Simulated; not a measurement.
With r²SCAN in a plane-wave PAW code, Li in the bcc (W type) structure (Im-3m) relaxes to a = 3.476 Å. Li has 8 nearest neighbours from 3.01 Å (cubic).

Electronic character: metallic (no gap).

The bulk modulus is 13.1 GPa. The highest mode at Γ lies at 332 cm^-1.

Measured, for comparison: a (Å) 3.449 [static lattice; 0 K; as given in Gábor I. Csonka, John P. Perdew, Adrienn Ruzsinszky et al., Physical Review B (2009), arXiv:0903.4037] against 3.476; B₀ (GPa) 13.8 [static lattice; 0 K; as given in H. Levämäki, M. P. J. Punkkinen, K. Kokko et al., Physical Review B (2014), arXiv:1402.3671] against 13.1. The calculation is for a static lattice.

The cell was relaxed with r²SCAN under the symmetry of its start. As this level gives no gap, phonon frequencies hold no LO–TO term and depend on the k-mesh and smearing (Fermi–Dirac, 0.1 eV here). Point labels and valley counts follow the cell and symmetry of the run, lower than the named group.

Potentials: the earlier of the program's two PAW sets. The files were generated under PBE; for other functionals the program regenerates the frozen cores, and for LDA and PBEsol the local potential too.
